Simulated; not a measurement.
System: rock-salt TiN. Method: r²SCAN50 (PAW).

Settings: plane-wave cutoff 520 eV, 12×12×12 k mesh, Fermi–Dirac smearing 0.05 eV, no spin polarisation, scalar-relativistic PAW data made under PBE.

Cell (relaxed at this level):

Space group Fm-3m (No. 225); a = 4.1770 Å, b = 4.1770 Å, c = 4.1770 Å, α = 90.00°, β = 90.00°, γ = 90.00°

```tsv
atom	site	symmetry	x	y	z
Ti	4a	m-3m	0.0000	0.0000	0.0000
N	4b	m-3m	0.5000	0.5000	0.5000
```
(The calculation used a cell of 2 atoms; values per cell refer to that cell.)

### Question
Predict the bulk modulus and pressure derivative B′ of the bulk modulus.

### Answer

- bulk modulus: 348 GPa
- pressure derivative B′ of the bulk modulus: 4.1

Measured, for comparison: bulk modulus 288 GPa (temperature not stated, not corrected to a static lattice; as tabulated in Krasnenko and Brik (2013), arXiv:1306.3139). Computed (rounded) less measured: bulk modulus +21 %.

Note: the run has no spin polarisation, so it can have missed a magnetic state.

Computed values are for the static lattice.

The program is a first-principles code.
